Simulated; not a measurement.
# PH₂O (doublet): correlated methods under varied settings at a displaced geometry (v2)

Aim: run PH₂O (doublet) at one geometry under a spread of methods and options, and see what each costs and gives.

The runs use an electronic-structure code, Gaussian basis; the settings change from run to run.

27 further runs of the same task are left out: 4 for a known fault of the program, 11 that didn't finish, 12 set aside as unsound or not needed.

## 1. The geometry

The geometry is a PBE0/def2-TZVP stationary point (not a proven minimum) with its atoms shifted at random (size 0.100 Å).

4 atoms, charge 0, spin multiplicity 2.

Atoms are counted from 1 here; the program's logs count them from 0.

Bond lengths: O1–P2 1.486 Å, P2–H3 1.431 Å, P2–H4 1.328 Å. Angles: O1–P2–H3 121.9°, O1–P2–H4 123.9°, H3–P2–H4 111.4°.

Geometry (Å):

```tsv
atom	x (Å)	y (Å)	z (Å)
O1	0.10616	-0.00317	1.02593
P2	-0.05871	0.00521	-0.45068
H3	0.01791	-1.19407	-1.22701
H4	0.10102	1.08437	-1.20880
```

## 2. BCCD(T) on UHF/def2-SVP

File in.yaml:

```yaml
crystal:
  periodic: [false, false, false]
  atoms:
    - {symbol: O, position_ang: [0.106165, -0.003168, 1.025932]}
    - {symbol: P, position_ang: [-0.058709, 0.005206, -0.450677]}
    - {symbol: H, position_ang: [0.017911, -1.194071, -1.227009]}
    - {symbol: H, position_ang: [0.101020, 1.084366, -1.208795]}
basis:
  gaussian: {orbitals: def2-SVP}
magnetization: {spin_polarized: true, initial_magnetization: 1}
correlation: {method: bccd_t, electrons: outside_noble_gas}
```

Command:

```
$ dft run in.yaml --threads 1 --pin off --events-out ev --progress --plain --max-ram 2393MiB
```

The program printed:

```text
Functional definition: HF
  name "HF"
  cite "Fock, Z. Phys. 61, 126 (1930) doi:10.1007/BF01340294"
  parent pbe
  exchange = exact_x
  correlation = 0
390 factors; integrals over basis functions are off by at most 1.2e-3 eV
mean field evaluation 1: about -11331.0339 eV, gradient 2.7e1 eV
mean field evaluation 2: about -11331.0537 eV, gradient 2.7e1 eV
mean field evaluation 4: about -11334.1611 eV, gradient 2.0e0 eV
mean field evaluation 8: about -11334.2123 eV, gradient 3.5e-1 eV
mean field evaluation 16: about -11334.2184 eV, gradient 5.2e-6 eV
mean field evaluation 32: about -11330.8868 eV, gradient 1.4e-1 eV
mean field evaluation 64: about -11326.7816 eV, gradient 9.3e0 eV
mean field -11334.21844898 eV, -416.5248453909 hartree, gradient 5.2e-6 eV, S^2 0.770541; 1 other end points of the search recorded, 0 dependent functions left out
determinant -11334.21844898 eV, -416.5248453909 hartree, with singles and doubles -11342.90501022 eV, -416.8440706283 hartree
determinant -11330.88610827 eV, -416.4023841284 hartree, with singles and doubles -11338.87722368 eV, -416.6960522034 hartree
6 core orbitals not correlated: weight in the atoms' cores, before any rotation towards them, 1.000 or more for the frozen orbitals, at most 0.000 for the correlated occupied ones
reference -11334.21844898 eV, -416.5248453909 hartree; 7, 6 occupied and 29, 30 virtual orbitals, 390 factors
second order -8.16018498 eV of doubles, -0.00000000 eV of singles
cycle   1  -8.65246315 eV  change    3.4e-2 eV  update   1.3e-2
cycle   2  -8.65607989 eV  change   -3.6e-3 eV  update   5.2e-3
cycle   3  -8.65812842 eV  change   -2.0e-3 eV  update   1.6e-3
cycle   4  -8.65655878 eV  change    1.6e-3 eV  update   6.1e-4
cycle   5  -8.65696056 eV  change   -4.0e-4 eV  update   3.7e-4
cycle   6  -8.65707813 eV  change   -1.2e-4 eV  update   1.7e-4
cycle   7  -8.65702492 eV  change    5.3e-5 eV  update   8.5e-5
cycle   8  -8.65702071 eV  change    4.2e-6 eV  update   3.9e-5
cycle   9  -8.65702280 eV  change   -2.1e-6 eV  update   1.9e-5
cycle  10  -8.65702227 eV  change    5.3e-7 eV  update   8.3e-6
perturbative correction -0.28130175 eV, -0.0103376487 hartree
Total energy: -11343.15677300 eV, -416.8533227399 hartree
```

It took 7 s on 1 thread of Intel Xeon at 2.50GHz, shared host.

From the report: ⟨S²⟩ of the determinant 0.771 (pure doublet: 0.75); correlation -8.9383 eV; largest double amplitude 0.03.

## 3. BCCD(T) on ROHF/6-31G*

Edit in.yaml of step 2 so:

```diff
@@ -8,4 +8,4 @@
 basis:
-  gaussian: {orbitals: def2-SVP}
-magnetization: {spin_polarized: true, initial_magnetization: 1}
-correlation: {method: bccd_t, electrons: outside_noble_gas}
+  gaussian: {orbitals: "6-31G*", fitting: {mean_field: def2-universal-jkfit}}
+magnetization: {spin_polarized: false, initial_magnetization: 1}
+correlation: {method: bccd_t, electrons: valence}
```

Same command.

The program printed:

```text
Functional definition: HF
  name "HF"
  cite "Fock, Z. Phys. 61, 126 (1930) doi:10.1007/BF01340294"
  parent pbe
  exchange = exact_x
  correlation = 0
241 factors; integrals over basis functions are off by at most 8.6e-2 eV
mean field evaluation 1: about -11334.9585 eV, gradient 3.7e1 eV
mean field evaluation 2: about -11335.1151 eV, gradient 3.8e1 eV
mean field evaluation 4: about -11338.1335 eV, gradient 6.9e-1 eV
mean field evaluation 8: about -11338.1422 eV, gradient 6.0e-6 eV
mean field evaluation 16: about -11334.7916 eV, gradient 3.6e0 eV
mean field evaluation 32: about -11333.9443 eV, gradient 2.0e0 eV
mean field -11338.14220402 eV, -416.6690407287 hartree, gradient 6.0e-6 eV, S^2 0.750000; 1 other end points of the search recorded, 0 dependent functions left out
mean field evaluation 64: about -11338.2982 eV, gradient 3.4e-1 eV
determinant -11338.14220402 eV, -416.6690407287 hartree, with singles and doubles -11346.36511158 eV, -416.9712270081 hartree
determinant -11334.84621677 eV, -416.5479154315 hartree, with singles and doubles -11342.27022073 eV, -416.8207425449 hartree
6 core orbitals not correlated: weight in the atoms' cores, before any rotation towards them, 1.000 or more for the frozen orbitals, at most 0.000 for the correlated occupied ones
reference -11338.14220402 eV, -416.6690407287 hartree; 7, 6 occupied and 25, 26 virtual orbitals, 241 factors
second order -7.75057790 eV of doubles, -0.08195544 eV of singles
cycle   1  -8.20231478 eV  change    2.1e-2 eV  update   2.0e-2
cycle   2  -8.20416881 eV  change   -1.9e-3 eV  update   8.7e-3
cycle   3  -8.20705855 eV  change   -2.9e-3 eV  update   2.8e-3
cycle   4  -8.20405527 eV  change    3.0e-3 eV  update   1.5e-3
cycle   5  -8.20480722 eV  change   -7.5e-4 eV  update   9.1e-4
cycle   6  -8.20496933 eV  change   -1.6e-4 eV  update   3.2e-4
cycle   7  -8.20488532 eV  change    8.4e-5 eV  update   1.5e-4
cycle   8  -8.20491810 eV  change   -3.3e-5 eV  update   7.3e-5
cycle   9  -8.20493347 eV  change   -1.5e-5 eV  update   3.7e-5
cycle  10  -8.20493028 eV  change    3.2e-6 eV  update   1.6e-5
perturbative correction -0.25977952 eV, -0.0095467211 hartree
Total energy: -11346.60691381 eV, -416.9801130763 hartree
```

It took 4.9 s on 1 thread of Intel Xeon at 2.50GHz, shared host.

From the report: correlation -8.4647 eV; largest double amplitude 0.04.

## 4. MRCISD+Q(7,4)/6-31G

Edit in.yaml of step 3 so:

```diff
@@ -8,4 +8,6 @@
 basis:
-  gaussian: {orbitals: "6-31G*", fitting: {mean_field: def2-universal-jkfit}}
+  gaussian: {orbitals: 6-31G}
 magnetization: {spin_polarized: false, initial_magnetization: 1}
-correlation: {method: bccd_t, electrons: valence}
+correlation: {method: fic_mrcisd_q, electrons: outside_noble_gas, active_space: {window: {electrons: 7, orbitals: 4}}}
+accuracy: high
+scf: {lower_state_search: full}
```

The command is unchanged.

The program printed:

```text
Functional definition: HF
  name "HF"
  cite "Fock, Z. Phys. 61, 126 (1930) doi:10.1007/BF01340294"
  parent pbe
  exchange = exact_x
  correlation = 0
544 factors; integrals over basis functions are off by at most 4.0e-9 eV
mean field evaluation 1: about -11331.2474 eV, gradient 3.7e1 eV
mean field evaluation 2: about -11331.2527 eV, gradient 3.7e1 eV
mean field evaluation 4: about -11334.6475 eV, gradient 1.7e0 eV
mean field evaluation 8: about -11334.6944 eV, gradient 3.3e-1 eV
mean field evaluation 16: about -11334.6985 eV, gradient 1.1e-8 eV
mean field evaluation 32: about -11274.8700 eV, gradient 4.6e1 eV
mean field evaluation 64: about -11334.6985 eV, gradient 1.6e-2 eV
mean field evaluation 96: about -11334.6952 eV, gradient 2.5e-1 eV
mean field -11334.69845934 eV, -416.5424854461 hartree, gradient 7.1e-8 eV, S^2 0.750000; 8 other end points of the search recorded, 0 dependent functions left out
reference -11334.69845934 eV, -416.5424854461 hartree; 13, 12 occupied and 13, 14 virtual orbitals, 544 factors
state -11334.69845934 eV, -416.5424854461 hartree
contracted CI cycle   1: correlation 0.00000000 eV, 0.0000000000 hartree, residual 2.01e1 eV
contracted CI cycle   2: correlation -4.73450996 eV, -0.1739900320 hartree, residual 4.24e0 eV
contracted CI cycle   3: correlation -5.05364088 eV, -0.1857178769 hartree, residual 1.12e0 eV
contracted CI cycle   4: correlation -5.07635223 eV, -0.1865525035 hartree, residual 3.06e-1 eV
contracted CI cycle   5: correlation -5.07814680 eV, -0.1866184526 hartree, residual 9.32e-2 eV
contracted CI cycle   6: correlation -5.07831336 eV, -0.1866245738 hartree, residual 2.86e-2 eV
contracted CI cycle   7: correlation -5.07832819 eV, -0.1866251189 hartree, residual 8.49e-3 eV
contracted CI cycle   8: correlation -5.07832960 eV, -0.1866251705 hartree, residual 2.58e-3 eV
contracted CI cycle   9: correlation -5.07832973 eV, -0.1866251754 hartree, residual 8.69e-4 eV
contracted CI cycle  10: correlation -5.07832975 eV, -0.1866251759 hartree, residual 2.72e-4 eV
contracted CI cycle  11: correlation -5.07832975 eV, -0.1866251760 hartree, residual 8.59e-5 eV
contracted CI cycle  12: correlation -5.07832975 eV, -0.1866251760 hartree, residual 2.65e-5 eV
contracted CI cycle  13: correlation -5.07832975 eV, -0.1866251760 hartree, residual 8.93e-6 eV
contracted CI cycle  14: correlation -5.07832975 eV, -0.1866251760 hartree, residual 3.09e-6 eV
contracted CI cycle  15: correlation -5.07832975 eV, -0.1866251760 hartree, residual 1.02e-6 eV
state -11334.69845934 eV, -416.5424854461 hartree; corrected -11340.20468805 eV, -416.7448356189 hartree
WARN: 3 active orbitals are nearly empty or full. The corrections depend on them more than the energy does, and are more stable in an active space without them
Total energy: -11340.20468805 eV, -416.7448356189 hartree
```

Run time: 6.5 s. Hardware: 1 thread of Intel Xeon at 2.50GHz, shared host.

From the report: 4 determinants; active occupations 2.00, 2.00, 2.00, 1.00. The report marks this result as in doubt.

## 5. HF/cc-pVDZ

File in.yaml:

```yaml
crystal:
  periodic: [false, false, false]
  atoms:
    - {symbol: O, position_ang: [0.106165, -0.003168, 1.025932]}
    - {symbol: P, position_ang: [-0.058709, 0.005206, -0.450677]}
    - {symbol: H, position_ang: [0.017911, -1.194071, -1.227009]}
    - {symbol: H, position_ang: [0.101020, 1.084366, -1.208795]}
basis:
  gaussian: {orbitals: cc-pVDZ}
magnetization: {spin_polarized: true, initial_magnetization: 1}
hamiltonian: {xc: hf}
accuracy: high
output: {forces: true, orbitals: {seedname: orbitals}}
```

Same command.

The program printed:

```text
Functional definition: HF
  name "HF"
  cite "Fock, Z. Phys. 61, 126 (1930) doi:10.1007/BF01340294"
  parent pbe
  exchange = exact_x
  correlation = 0
872 factors; integrals over basis functions are off by at most 3.9e-9 eV
mean field evaluation 1: about -11335.6754 eV, gradient 2.6e1 eV
mean field evaluation 2: about -11335.7128 eV, gradient 2.6e1 eV
mean field evaluation 4: about -11338.7661 eV, gradient 2.0e0 eV
mean field evaluation 8: about -11338.8187 eV, gradient 3.6e-1 eV
mean field evaluation 16: about -11338.8249 eV, gradient 4.3e-6 eV
mean field evaluation 32: about -11338.7520 eV, gradient 6.5e-1 eV
mean field -11338.82490067 eV, -416.6941293682 hartree, gradient 2.2e-8 eV, S^2 0.772000; 0 other end points of the search recorded, 0 dependent functions left out
the calculation of the forces begins
reference -11338.82490067 eV, -416.6941293682 hartree; 13, 12 occupied and 29, 30 virtual orbitals, 872 factors
Total energy: -11338.82490067 eV, -416.6941293682 hartree
Atom 0 at     0.106165    -0.003168     1.025932 Å, force     0.784371     0.053075     0.527394 eV/Å
Atom 1 at    -0.058709     0.005206    -0.450677 Å, force    -2.358837    -2.363144     0.070993 eV/Å
Atom 2 at     0.017911    -1.194071    -1.227009 Å, force     0.603188     0.716267     0.454614 eV/Å
Atom 3 at     0.101020     1.084366    -1.208795 Å, force     0.971278     1.593803    -1.053001 eV/Å
Dipole moment:     0.010489     0.015623    -0.779438 e Å
```

It took 3.6 s on 1 thread of Intel Xeon at 2.50GHz, shared host.

From the report: ⟨S²⟩ of the determinant 0.772 (pure doublet: 0.75).

(Continued in part 2 of 2.)
